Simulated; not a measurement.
Computed properties of Nb₃Sn

Nb₃Sn:
```yaml
crystal:
  lattice:
    - [5.30410, 0.00000, 0.00000]
    - [0.00000, 5.30410, 0.00000]
    - [0.00000, 0.00000, 5.30410]
  atoms:
    - { symbol: Sn, position: [0.00000, 0.00000, 0.00000] }
    - { symbol: Sn, position: [0.50000, 0.50000, 0.50000] }
    - { symbol: Nb, position: [0.25000, 0.00000, 0.50000] }
    - { symbol: Nb, position: [0.50000, 0.75000, 0.00000] }
    - { symbol: Nb, position: [0.75000, 0.00000, 0.50000] }
    - { symbol: Nb, position: [0.50000, 0.25000, 0.00000] }
    - { symbol: Nb, position: [0.00000, 0.50000, 0.75000] }
    - { symbol: Nb, position: [0.00000, 0.50000, 0.25000] }
```

Space group Pm-3n (No. 223), A15 (Cr3Si type); conventional cell a = b = c = 5.3041 Å, α = β = γ = 90.00°.

Method: DFT-r²SCAN with PAW potentials. The cell and atoms are relaxed at this level. Other levels are named where they apply.

### Cell and energy

| Quantity | Result |
|---|---|
| Volume per atom | 18.65 Å³ |
| Density | 8.85 g/cm³ |
| Formation energy from the elements (no fitted shifts) | -0.23 eV/atom |

### Electronic structure

| Item | Result |
|---|---|
| Electronic character | metallic (no gap) |
| Density of states at the Fermi level | 2.0 states/eV per atom (mean over ±0.08 eV) |
| Gap with spin–orbit coupling | none (metallic) |

### Mechanics

| Item | Result |
|---|---|
| Bulk modulus (Birch–Murnaghan fit) | 170 GPa |
| Pressure derivative B′ | 4.1 |
| Elastic constants (relaxed ions, GPa) | C11 = 255, C12 = 128, C44 = 28.6 |
| Mechanical stability | stable (all eigenvalues of C positive) |
| Hill bulk and shear moduli | 170 and 39.6 GPa |
| Young's modulus | 110 GPa |
| Poisson's ratio | 0.39 |
| Debye temperature from the elastic constants | 269 K |

### Phonons

| Item | Value |
|---|---|
| Highest zone-centre frequency | 205 cm⁻¹ |
| Zone-centre stability | no imaginary mode at Γ |

### Charges

| Item | Value |
|---|---|
| Bader charges | Sn -0.99, Nb +0.33 e |

Measured values beside these (the calculation is for a static lattice, so differences also hold thermal and zero-point effects unless the basis says static lattice):

| quantity | measured | r²SCAN | basis and source |
|---|---|---|---|
| a (Å) | 5.289 | 5.304 | temperature not stated; as given in arXiv:2406.00817 |
| B₀ (GPa) | 165 | 170 | 0 K or low temperature; 4 K; as given in Z. W. Lu, Barry M. Klein, Physical Review Letters (1997), arXiv:cond-mat/9704251 |
| K_Hill (GPa) | 160 | 170 | room temperature; 300 K; as given in Z. W. Lu, Barry M. Klein, Physical Review Letters (1997), arXiv:cond-mat/9704251 |
| C44 (GPa) | 39.6 | 28.6 | room temperature; 300 K; as given in Z. W. Lu, Barry M. Klein, Physical Review Letters (1997), arXiv:cond-mat/9704251 |
| ΔH_f (eV/atom) | -0.16 | -0.23 | room temperature; 298 K; as given in Amanda Wang, Ryan Kingsbury, Matthew McDermott et al., Scientific Reports (2021), doi:10.1038/s41598-021-94550-5 |

Symmetry was held in the r²SCAN relaxation. The run is not spin-polarised. As this level gives no gap, shear constants depend on the k-mesh and smearing (Fermi–Dirac, 0.1 eV here). As this level gives no gap, phonon frequencies hold no LO–TO term and depend on the k-mesh and smearing (Fermi–Dirac, 0.1 eV here). The references are the lowest solids computed at this level, not always the standard phases. Spin–orbit coupling is left out wherever it is not named.

Potentials: the later of the program's two PAW sets.
